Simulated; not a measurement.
# BSiF (triplet): correlated methods under varied settings, part 2 of 2

Gaussian basis; the settings change from run to run.

## (7) CISD/6-31G

File in.yaml:

```yaml
crystal:
  periodic: [false, false, false]
  atoms:
    - {symbol: F, position_ang: [0.000000, 0.000000, 1.485424]}
    - {symbol: B, position_ang: [0.000000, 0.000000, 0.205103]}
    - {symbol: Si, position_ang: [0.000000, 0.000000, -1.690526]}
basis:
  gaussian: {orbitals: 6-31G}
magnetization: {spin_polarized: false, initial_magnetization: 2}
correlation: {active_space: {ras: {orbitals: [6, 2, 16], electrons: 14, max_holes: 2, max_particles: 2}, fixed_orbitals: true}}
```

Command:

```console
> dft run in.yaml --threads 1 --pin off --events-out ev --progress --plain --max-ram 2393MiB
```

Log:

```text
Functional definition: HF
  name "HF"
  cite "Fock, Z. Phys. 61, 126 (1930) doi:10.1007/BF01340294"
  parent pbe
  exchange = exact_x
  correlation = 0
341 factors; integrals over basis functions are off by at most 1.2e-4 eV
mean field evaluation 1: about -11235.2063 eV, gradient 1.9e1 eV
mean field evaluation 2: about -11235.2939 eV, gradient 2.0e1 eV
mean field evaluation 4: about -11236.3845 eV, gradient 1.9e0 eV
mean field evaluation 8: about -11236.4114 eV, gradient 2.6e-1 eV
mean field evaluation 16: about -11236.4121 eV, gradient 2.3e-6 eV
mean field -11236.41211906 eV, -412.9305290617 hartree, gradient 2.3e-6 eV, S^2 2.000000; 0 other end points of the search recorded, 0 dependent functions left out
reference -11236.41211906 eV, -412.9305290617 hartree; 15, 13 occupied and 16, 18 virtual orbitals, 341 factors
state -11241.81312516 eV, -413.1290123749 hartree
Total energy: -11241.81312516 eV, -413.1290123749 hartree
```

Wall time 3.6 s (1 thread of Arm Neoverse N1, shared host).

From the report: 21,016 determinants.

## (8) CCSD on UHF/cc-pVDZ

File in.yaml:

```yaml
crystal:
  periodic: [false, false, false]
  atoms:
    - {symbol: F, position_ang: [0.000000, 0.000000, 1.485424]}
    - {symbol: B, position_ang: [0.000000, 0.000000, 0.205103]}
    - {symbol: Si, position_ang: [0.000000, 0.000000, -1.690526]}
basis:
  gaussian: {orbitals: cc-pVDZ, fitting: {mean_field: def2-universal-jkfit}}
magnetization: {spin_polarized: true, initial_magnetization: 2}
correlation: {method: ccsd, electrons: outside_noble_gas}
output: {forces: true}
```

The command is unchanged.

Log:

```text
Functional definition: HF
  name "HF"
  cite "Fock, Z. Phys. 61, 126 (1930) doi:10.1007/BF01340294"
  parent pbe
  exchange = exact_x
  correlation = 0
280 factors; integrals over basis functions are off by at most 1.9e-1 eV
mean field evaluation 1: about -11237.6755 eV, gradient 1.4e1 eV
mean field evaluation 2: about -11238.5616 eV, gradient 8.0e0 eV
mean field evaluation 4: about -11238.8490 eV, gradient 7.1e-1 eV
mean field evaluation 8: about -11238.8596 eV, gradient 2.2e-6 eV
mean field evaluation 16: about -11236.0951 eV, gradient 4.5e0 eV
mean field evaluation 32: about -11236.3641 eV, gradient 9.4e-1 eV
mean field evaluation 64: about -11235.3629 eV, gradient 2.7e-2 eV
mean field -11238.85956713 eV, -413.0204711192 hartree, gradient 2.2e-6 eV, S^2 2.026222; 2 other end points of the search recorded, 0 dependent functions left out
determinant -11238.85956713 eV, -413.0204711192 hartree, with singles and doubles -11248.03260143 eV, -413.3575739123 hartree
determinant -11236.63935488 eV, -412.9388798241 hartree, with singles and doubles -11245.70388687 eV, -413.2719952306 hartree
determinant -11235.36293333 eV, -412.8919721972 hartree, with singles and doubles -11244.26540898 eV, -413.2191321430 hartree
7 core orbitals not correlated: weight in the atoms' cores, before any rotation towards them, 1.000 or more for the frozen orbitals, at most 0.000 for the correlated occupied ones
reference -11238.85956713 eV, -413.0204711192 hartree; 8, 6 occupied and 31, 33 virtual orbitals, 280 factors
second order -8.49171394 eV of doubles, -0.00000000 eV of singles
cycle   1  -9.17342899 eV  change   -3.9e-4 eV  update   8.7e-4
cycle   2  -9.17342788 eV  change    1.1e-6 eV  update   5.4e-4
cycle   3  -9.17346570 eV  change   -3.8e-5 eV  update   2.8e-4
cycle   4  -9.17351490 eV  change   -4.9e-5 eV  update   6.2e-5
cycle   5  -9.17361961 eV  change   -1.0e-4 eV  update   2.2e-5
cycle   6  -9.17364473 eV  change   -2.5e-5 eV  update   5.7e-6
cycle   7  -9.17364297 eV  change    1.8e-6 eV  update   2.2e-6
cycle   8  -9.17364100 eV  change    2.0e-6 eV  update   8.6e-7
the calculation of the forces begins
Total energy: -11248.03320812 eV, -413.3575962078 hartree
Atom 0 at     0.000000     0.000000     1.485424 Å, force     0.000000     0.000000     0.974497 eV/Å
Atom 1 at     0.000000     0.000000     0.205103 Å, force    -0.000000    -0.000000    -0.373245 eV/Å
Atom 2 at     0.000000     0.000000    -1.690526 Å, force    -0.000000    -0.000000    -0.601252 eV/Å
Dipole moment:    -0.000000    -0.000000     0.250051 e Å
```

Run time: 6 s. Hardware: 1 thread of Arm Neoverse N1, shared host.

From the report: ⟨S²⟩ of the determinant 2.026 (pure triplet: 2.00); correlation -9.1736 eV; T1 0.019; largest double amplitude 0.08.

## (9) CCSD(T) on ROHF/cc-pVDZ

File in.yaml:

```yaml
crystal:
  periodic: [false, false, false]
  atoms:
    - {symbol: F, position_ang: [0.000000, 0.000000, 1.485424]}
    - {symbol: B, position_ang: [0.000000, 0.000000, 0.205103]}
    - {symbol: Si, position_ang: [0.000000, 0.000000, -1.690526]}
basis:
  gaussian: {orbitals: cc-pVDZ}
magnetization: {spin_polarized: false, initial_magnetization: 2}
correlation: {method: ccsd_t, electrons: valence}
```

Launched as before.

Log:

```text
Functional definition: HF
  name "HF"
  cite "Fock, Z. Phys. 61, 126 (1930) doi:10.1007/BF01340294"
  parent pbe
  exchange = exact_x
  correlation = 0
445 factors; integrals over basis functions are off by at most 1.1e-3 eV
mean field evaluation 1: about -11237.5715 eV, gradient 2.0e1 eV
mean field evaluation 2: about -11237.6336 eV, gradient 2.0e1 eV
mean field evaluation 4: about -11238.7072 eV, gradient 2.1e0 eV
mean field evaluation 8: about -11238.7423 eV, gradient 2.4e-1 eV
mean field evaluation 16: about -11237.5715 eV, gradient 2.0e1 eV
mean field evaluation 32: about -11236.2497 eV, gradient 2.1e-1 eV
mean field evaluation 64: about -11236.2514 eV, gradient 6.5e-3 eV
mean field evaluation 96: about -11235.1268 eV, gradient 1.8e-3 eV
mean field -11238.74314479 eV, -413.0161926774 hartree, gradient 3.0e-6 eV, S^2 2.000000; 1 other end points of the search recorded, 0 dependent functions left out
determinant -11238.74314479 eV, -413.0161926774 hartree, with singles and doubles -11248.02905194 eV, -413.3574434708 hartree
determinant -11236.25144544 eV, -412.9246244153 hartree, with singles and doubles -11245.72117910 eV, -413.2726307082 hartree
7 core orbitals not correlated: weight in the atoms' cores, before any rotation towards them, 1.000 or more for the frozen orbitals, at most 0.000 for the correlated occupied ones
reference -11238.74314479 eV, -413.0161926774 hartree; 8, 6 occupied and 31, 33 virtual orbitals, 445 factors
second order -8.57848552 eV of doubles, -0.05458604 eV of singles
cycle   1  -9.28582527 eV  change    8.2e-5 eV  update   5.0e-4
cycle   2  -9.28585369 eV  change   -2.8e-5 eV  update   2.9e-4
cycle   3  -9.28579839 eV  change    5.5e-5 eV  update   1.4e-4
cycle   4  -9.28583205 eV  change   -3.4e-5 eV  update   3.3e-5
cycle   5  -9.28588288 eV  change   -5.1e-5 eV  update   1.3e-5
cycle   6  -9.28588776 eV  change   -4.9e-6 eV  update   4.6e-6
perturbative correction -0.27258233 eV, -0.0100172158 hartree
Total energy: -11248.30161488 eV, -413.3674599741 hartree
```

It took 3.6 s on 1 thread of Arm Neoverse N1, shared host.

From the report: correlation -9.5585 eV; T1 0.020; largest double amplitude 0.08.

## (10) CCSDT(Q)/B on ROHF/6-31G

Edit in.yaml of step 9 so:

```diff
@@ -7,4 +7,4 @@
 basis:
-  gaussian: {orbitals: cc-pVDZ}
+  gaussian: {orbitals: 6-31G}
 magnetization: {spin_polarized: false, initial_magnetization: 2}
-correlation: {method: ccsd_t, electrons: valence}
+correlation: {method: ccsdt_q_b, electrons: outside_noble_gas}
```

Launched as before.

Log:

```text
Functional definition: HF
  name "HF"
  cite "Fock, Z. Phys. 61, 126 (1930) doi:10.1007/BF01340294"
  parent pbe
  exchange = exact_x
  correlation = 0
596 factors; integrals over basis functions are off by at most 1.1e-7 eV
mean field evaluation 1: about -11235.2003 eV, gradient 1.9e1 eV
mean field evaluation 2: about -11235.2917 eV, gradient 2.0e1 eV
mean field evaluation 4: about -11236.3849 eV, gradient 1.9e0 eV
mean field evaluation 8: about -11236.4115 eV, gradient 2.6e-1 eV
mean field evaluation 16: about -11235.2003 eV, gradient 1.9e1 eV
mean field evaluation 32: about -11234.1870 eV, gradient 9.8e-2 eV
mean field evaluation 64: about -11234.1870 eV, gradient 1.1e-1 eV
mean field evaluation 96: about -11232.9842 eV, gradient 3.3e-2 eV
mean field -11236.41222835 eV, -412.9305330781 hartree, gradient 2.3e-6 eV, S^2 2.000000; 2 other end points of the search recorded, 0 dependent functions left out
determinant -11236.41222835 eV, -412.9305330781 hartree, with singles and doubles -11242.24932695 eV, -413.1450424950 hartree
determinant -11234.18730046 eV, -412.8487684862 hartree, with singles and doubles -11240.35979329 eV, -413.0756034141 hartree
determinant -11232.98420615 eV, -412.8045555857 hartree, with singles and doubles -11238.49778005 eV, -413.0071756893 hartree
7 core orbitals not correlated: weight in the atoms' cores, before any rotation towards them, 1.000 or more for the frozen orbitals, at most 0.000 for the correlated occupied ones
reference -11236.41222835 eV, -412.9305330781 hartree; 8, 6 occupied and 16, 18 virtual orbitals, 596 factors
second order -5.40987388 eV of doubles, -0.03419223 eV of singles
cycle   1  -5.52340562 eV  change   -7.9e-2 eV  update   1.0e-1
cycle   2  -5.82956237 eV  change   -3.1e-1 eV  update   5.4e-2
cycle   3  -6.01553493 eV  change   -1.9e-1 eV  update   2.6e-2
cycle   4  -6.02835208 eV  change   -1.3e-2 eV  update   8.2e-3
cycle   5  -6.02374437 eV  change    4.6e-3 eV  update   3.6e-3
cycle   6  -6.02432015 eV  change   -5.8e-4 eV  update   1.5e-3
cycle   7  -6.02534627 eV  change   -1.0e-3 eV  update   7.7e-4
cycle   8  -6.02484930 eV  change    5.0e-4 eV  update   3.1e-4
cycle   9  -6.02472672 eV  change    1.2e-4 eV  update   1.4e-4
cycle  10  -6.02489638 eV  change   -1.7e-4 eV  update   7.1e-5
cycle  11  -6.02486900 eV  change    2.7e-5 eV  update   3.8e-5
cycle  12  -6.02488015 eV  change   -1.1e-5 eV  update   2.2e-5
cycle  13  -6.02487534 eV  change    4.8e-6 eV  update   9.1e-6
cycle  14  -6.02487112 eV  change    4.2e-6 eV  update   3.6e-6
cycle  15  -6.02486768 eV  change    3.4e-6 eV  update   1.8e-6
cycle  16  -6.02486865 eV  change   -9.7e-7 eV  update   8.0e-7
cycle  17  -6.02486911 eV  change   -4.6e-7 eV  update   4.4e-7
perturbative correction -0.01386714 eV, -0.0005096078 hartree
Total energy: -11242.45096460 eV, -413.1524525421 hartree
```

It took 15 s on 1 thread of Arm Neoverse N1, shared host.

From the report: correlation -6.0387 eV; T1 0.021; largest double amplitude 0.10.

## (11) All runs side by side

Where basis and cores are those of an earlier UCCSDT(Q)/cc-pVDZ run (-11248.3617 eV), and the records show the same count of frozen orbitals and kind of state, the miss against it is given; a blank cell means that this couldn't be shown.

| level | correlated | functions | energy (eV) | from UCCSDT(Q) (meV) | time |
| --- | --- | --- | --- | --- | --- |
| CCSD on UHF/cc-pVDZ | valence | 46 | -11248.0328 | 328.9 | 7.5 s |
| CISD/cc-pVDZ (beside a point charge) | outside noble gas | 46 | -11247.2239 |  | 9.5 s |
| HF (UHF)/6-31G* |  | 49 | -11238.1989 |  | 3.5 s |
| MP2 on UHF/def2-SVP | outside noble gas | 46 | -11241.7810 |  | 0.91 s |
| CCSD(T)/cc-pVDZ (on r2SCAN orbitals) | valence | 46 | -11248.2556 | 106.1 | 6.5 s |
| CISD/6-31G | outside noble gas | 31 | -11241.8131 |  | 3.6 s |
| CCSD on UHF/cc-pVDZ | outside noble gas | 46 | -11248.0332 | 328.5 | 6 s |
| CCSD(T) on ROHF/cc-pVDZ | valence | 46 | -11248.3016 | 60.1 | 3.6 s |
| CCSDT(Q)/B on ROHF/6-31G | outside noble gas | 31 | -11242.4510 |  | 15 s |

## (12) What came out

The summary covers parts 1 to 2.

```
quantity                           value
    runs                               9
quickest     MP2 on UHF/def2-SVP, 0.91 s
 slowest  CCSDT(Q)/B on ROHF/6-31G, 15 s
```

In words: Total energies in different bases, with other cores or another treatment of relativity can't be set against each other. CCSDT(Q)/B on ROHF/6-31G took 16 times as long as MP2 on UHF/def2-SVP; the jobs differ in more than the method. Among the correlated runs with a miss given, it spans +60 to +329 meV. Cores frozen from Kohn-Sham orbitals shift the total energy.
